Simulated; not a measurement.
**AlSiH (triplet): one geometry, many settings at distance Si1–Al2 = 2.186 Å**

What do other methods and options give for AlSiH (triplet) at this geometry, and how long do they take?

Program: an electronic-structure code, Gaussian basis. Level of theory: the settings change from run to run. These are calculated values, not measurements.

31 further runs of the same task are left out: 2 for a mislabelled method, 23 that didn't finish, 6 set aside as unsound or not needed.

## Step 1: The geometry

The geometry derives from a PBE0/def2-TZVP stationary point (not a proven minimum). One bond is set to the value named and the two fragments are kept rigid.

3 atoms, charge 0, spin multiplicity 3.

Atoms are counted from 1 here; the program's logs count them from 0.

Bond lengths: Si1–Al2 2.186 Å, Si1–H3 1.598 Å, Al2–H3 1.886 Å. Angles: Al2–Si1–H3 57.3°, Si1–Al2–H3 45.5°, Si1–H3–Al2 77.2°.

## Step 2: BCCD(T) on ROHF/def2-SVPD

Contents of in.yaml:

```yaml
crystal:
  periodic: [false, false, false]
  atoms:
    - {symbol: Si, position_ang: [0.000000, -0.034967, 1.067060]}
    - {symbol: Al, position_ang: [0.000000, -0.012865, -1.118828]}
    - {symbol: H, position_ang: [0.000000, 1.318717, 0.217079]}
basis:
  gaussian: {orbitals: def2-SVPD}
magnetization: {spin_polarized: false, initial_magnetization: 2}
correlation: {method: bccd_t, electrons: outside_noble_gas}
scf: {lower_state_search: light}
output: {forces: true}
```

Command:

```
$ dft run in.yaml --threads 1 --pin off --events-out ev --progress --plain --max-ram 2393MiB
```

The log of the run (excerpt; [...] marks lines left out):

```text
Functional definition: HF
  name "HF"
  cite "Fock, Z. Phys. 61, 126 (1930) doi:10.1007/BF01340294"
  parent pbe
[...]
522 factors; integrals over basis functions are off by at most 9.6e-4 eV
[...]
mean field -14453.70529216 eV, -531.1638724136 hartree, gradient 1.1e-6 eV, S^2 2.000000; 5 other end points of the search recorded, 0 dependent functions left out
[...]
determinant -14453.70529216 eV, -531.1638724136 hartree, with singles and doubles -14458.27414176 eV, -531.3317745396 hartree
determinant -14451.45461551 eV, -531.0811615721 hartree, with singles and doubles -14455.94627221 eV, -531.2462269113 hartree
determinant -14450.87845442 eV, -531.0599880425 hartree, with singles and doubles -14455.63873630 eV, -531.2349251753 hartree
determinant -14450.69807497 eV, -531.0533592202 hartree, with singles and doubles -14454.91685300 eV, -531.2083964531 hartree
10 core orbitals not correlated: weight in the atoms' cores, before any rotation towards them, 1.000 or more for the frozen orbitals, at most 0.000 for the correlated occupied ones
reference -14453.70529216 eV, -531.1638724136 hartree; 5, 3 occupied and 41, 43 virtual orbitals, 522 factors
second order -3.65129613 eV of doubles, -0.09757571 eV of singles
cycle   1  -4.54644720 eV  change   -8.1e-2 eV  update   1.7e-2
[...]
cycle  14  -4.54602100 eV  change    5.7e-8 eV  update   3.9e-7
perturbative correction -0.22354304 eV, -0.0082150552 hartree
[...]
Total energy: -14458.47485620 eV, -531.3391506591 hartree
Atom 0 at     0.000000    -0.034967     1.067060 Å, force    -0.000000    -0.074598     2.703568 eV/Å
Atom 1 at     0.000000    -0.012865    -1.118828 Å, force    -0.000000    -0.081731    -2.782820 eV/Å
Atom 2 at     0.000000     1.318717     0.217079 Å, force    -0.000000     0.156329     0.079252 eV/Å
Dipole moment:     0.000000    -0.014725    -0.160392 e Å
```

Run time: 11 s. Hardware: 1 thread of Intel Xeon Platinum 8259CL at 2.50GHz, shared host; peak memory 0.27 GiB.

From the report: correlation -4.7696 eV; largest double amplitude 0.07.

## Step 3: MRCISD+Q(relaxed)(6,7)/6-31G*

Contents of in.yaml:

```yaml
crystal:
  periodic: [false, false, false]
  atoms:
    - {symbol: Si, position_ang: [0.000000, -0.034967, 1.067060]}
    - {symbol: Al, position_ang: [0.000000, -0.012865, -1.118828]}
    - {symbol: H, position_ang: [0.000000, 1.318717, 0.217079]}
basis:
  gaussian: {orbitals: "6-31G*"}
magnetization: {spin_polarized: false, initial_magnetization: 2}
correlation: {method: fic_mrcisd_q_relaxed, electrons: valence, active_space: {window: {electrons: 6, orbitals: 7}}}
accuracy: high
```

The command is unchanged.

The log of the run (excerpt; [...] marks lines left out):

```text
Functional definition: HF
  name "HF"
  cite "Fock, Z. Phys. 61, 126 (1930) doi:10.1007/BF01340294"
  parent pbe
[...]
731 factors; integrals over basis functions are off by at most 3.2e-9 eV
[...]
mean field -14457.44788303 eV, -531.3014100914 hartree, gradient 2.5e-8 eV, S^2 2.000000; 2 other end points of the search recorded, 0 dependent functions left out
reference -14457.44788303 eV, -531.3014100914 hartree; 15, 13 occupied and 25, 27 virtual orbitals, 731 factors
state -14458.69637684 eV, -531.3472913926 hartree
contracted CI cycle   1: correlation -0.00000000 eV, -0.0000000000 hartree, residual 1.06e1 eV
contracted CI cycle   2: correlation -2.55590399 eV, -0.0939277392 hartree, residual 2.47e0 eV
contracted CI cycle   3: correlation -2.71866253 eV, -0.0999090052 hartree, residual 9.45e-1 eV
[...]
contracted CI cycle  10: correlation -2.74861767 eV, -0.1010098362 hartree, residual 3.49e-3 eV
contracted CI cycle  11: correlation -2.74861800 eV, -0.1010098484 hartree, residual 1.76e-3 eV
contracted CI cycle  12: correlation -2.74861809 eV, -0.1010098516 hartree, residual 8.62e-4 eV
contracted CI cycle  13: correlation -2.74861811 eV, -0.1010098524 hartree, residual 3.71e-4 eV
contracted CI cycle  14: correlation -2.74861811 eV, -0.1010098525 hartree, residual 1.52e-4 eV
contracted CI cycle  15: correlation -2.74861811 eV, -0.1010098526 hartree, residual 6.78e-5 eV
contracted CI cycle  16: correlation -2.74861811 eV, -0.1010098526 hartree, residual 2.99e-5 eV
contracted CI cycle  17: correlation -2.74861811 eV, -0.1010098526 hartree, residual 1.26e-5 eV
contracted CI cycle  18: correlation -2.74861811 eV, -0.1010098526 hartree, residual 5.46e-6 eV
state -14458.69637684 eV, -531.3472913926 hartree; corrected -14461.67264358 eV, -531.4566671778 hartree
Total energy: -14461.67264358 eV, -531.4566671778 hartree
```

It took 8.5 s on 1 thread of Intel Xeon Platinum 8259CL at 2.50GHz, shared host.

From the report: 600 determinants; active occupations 1.97, 1.91, 1.01, 0.99, 0.06, 0.05, 0.02.

## Step 4: BCCD/6-31G

Contents of in.yaml:

```yaml
crystal:
  periodic: [false, false, false]
  atoms:
    - {symbol: Si, position_ang: [0.000000, -0.034967, 1.067060]}
    - {symbol: Al, position_ang: [0.000000, -0.012865, -1.118828]}
    - {symbol: H, position_ang: [0.000000, 1.318717, 0.217079]}
basis:
  gaussian: {orbitals: 6-31G}
magnetization: {spin_polarized: true, initial_magnetization: 2}
hamiltonian: {xc: {name: r2SCAN}}
correlation: {method: bccd, electrons: outside_noble_gas, diis_vectors: 2}
```

The command is unchanged.

The log of the run (excerpt; [...] marks lines left out):

```text
Functional definition: r2SCAN
  name "r2SCAN"
  cite "Furness, Kaplan, Ning, Perdew & Sun, J. Phys. Chem. Lett. 11, 8208 (2020) doi:10.1021/acs.jpclett.0c02405"
  cite "Furness, Kaplan, Ning, Perdew & Sun, J. Phys. Chem. Lett. 11, 9248 (2020) doi:10.1021/acs.jpclett.0c03077"
  parent r2scan
[...]
310 factors; integrals over basis functions are off by at most 2.1e-4 eV
[...]
mean field -14484.63774068 eV, -532.3006189299 hartree, gradient 7.0e-6 eV, S^2 2.006690; 0 other end points of the search recorded, 0 dependent functions left out
10 core orbitals not correlated: weight in the atoms' cores, before any rotation towards them, 1.000 or more for the frozen orbitals, at most 0.000 for the correlated occupied ones
reference -14456.25243066 eV, -531.2574780270 hartree; 5, 3 occupied and 13, 15 virtual orbitals, 310 factors
second order -2.06830404 eV of doubles, -0.12732063 eV of singles
cycle   1  -2.50254117 eV  change   -3.1e-1 eV  update   7.2e-2
[...]
cycle  17  -2.70410079 eV  change    1.0e-6 eV  update   9.6e-6
Total energy: -14458.95653145 eV, -531.3568518981 hartree
```

Wall time 2.7 s (1 thread of Intel Xeon Platinum 8259CL at 2.50GHz, shared host).

From the report: ⟨S²⟩ of the determinant 2.007 (pure triplet: 2.00); correlation -2.7041 eV; largest double amplitude 0.11.

## Step 5: CCSDT/def2-SVP

Contents of in.yaml:

```yaml
crystal:
  periodic: [false, false, false]
  atoms:
    - {symbol: Si, position_ang: [0.000000, -0.034967, 1.067060]}
    - {symbol: Al, position_ang: [0.000000, -0.012865, -1.118828]}
    - {symbol: H, position_ang: [0.000000, 1.318717, 0.217079]}
basis:
  gaussian: {orbitals: def2-SVP}
magnetization: {spin_polarized: false, initial_magnetization: 2}
hamiltonian: {xc: {name: PBE}}
correlation: {method: ccsdt, electrons: valence}
output: {forces: true}
```

Launched as before.

The log of the run (excerpt; [...] marks lines left out):

```text
Functional definition: PBE
  name "PBE"
  cite "Perdew, Burke & Ernzerhof, Phys. Rev. Lett. 77, 3865 (1996) doi:10.1103/PhysRevLett.77.3865"
  parent pbe
[...]
640 factors; integrals over basis functions are off by at most 1.5e-7 eV
[...]
mean field -14475.53407597 eV, -531.9660654225 hartree, gradient 8.7e-7 eV, S^2 2.000000; 0 other end points of the search recorded, 0 dependent functions left out
[...]
10 core orbitals not correlated: weight in the atoms' cores, before any rotation towards them, 1.000 or more for the frozen orbitals, at most 0.000 for the correlated occupied ones
reference -14453.28357118 eV, -531.1483744532 hartree; 5, 3 occupied and 26, 28 virtual orbitals, 640 factors
second order -3.67206648 eV of doubles, -0.22922471 eV of singles
cycle   1  -4.31078015 eV  change   -4.1e-1 eV  update   8.4e-2
[...]
cycle  17  -4.77168346 eV  change    7.2e-8 eV  update   3.4e-7
[...]
Total energy: -14458.05525463 eV, -531.3237305859 hartree
Atom 0 at     0.000000    -0.034967     1.067060 Å, force    -0.000000    -0.060868     2.627263 eV/Å
Atom 1 at     0.000000    -0.012865    -1.118828 Å, force    -0.000000    -0.071139    -2.703388 eV/Å
Atom 2 at     0.000000     1.318717     0.217079 Å, force     0.000000     0.132007     0.076124 eV/Å
Dipole moment:     0.000000     0.013837    -0.143533 e Å
```

Wall time 33 s (1 thread of Intel Xeon Platinum 8259CL at 2.50GHz, shared host); peak memory 0.38 GiB.

From the report: correlation -4.7717 eV; T1 0.025; largest double amplitude 0.11. The orbitals are Kohn-Sham ones, so correlation energy and T1 don't compare with those on Hartree-Fock orbitals.

## Step 6: All runs side by side

Where basis and cores are those of an earlier FCI/6-31G run (-14459.1373 eV), and the state is the same kind, the miss against it is given.

| level | correlated | functions | energy (eV) | from FCI (meV) | time |
| --- | --- | --- | --- | --- | --- |
| BCCD(T) on ROHF/def2-SVPD | outside noble gas | 56 | -14458.4749 |  | 11 s |
| MRCISD+Q(relaxed)(6,7)/6-31G* | valence | 40 | -14461.6726 |  | 8.5 s |
| BCCD/6-31G (on r2SCAN orbitals) | outside noble gas | 28 | -14458.9565 | 180.8 | 2.7 s |
| CCSDT/def2-SVP (on PBE orbitals) | valence | 41 | -14458.0553 |  | 33 s |

## Step 7: Summary of results

```
quantity                                   value
    runs                                       4
quickest  BCCD/6-31G (on r2SCAN orbitals), 2.7 s
 slowest  CCSDT/def2-SVP (on PBE orbitals), 33 s
```

**Reading.** Total energies in different bases, with other cores or another treatment of relativity can't be set against each other. CCSDT/def2-SVP (on PBE orbitals) took 12 times as long as BCCD/6-31G (on r2SCAN orbitals); the jobs differ in more than the method. Cores frozen from Kohn-Sham orbitals shift the total energy.
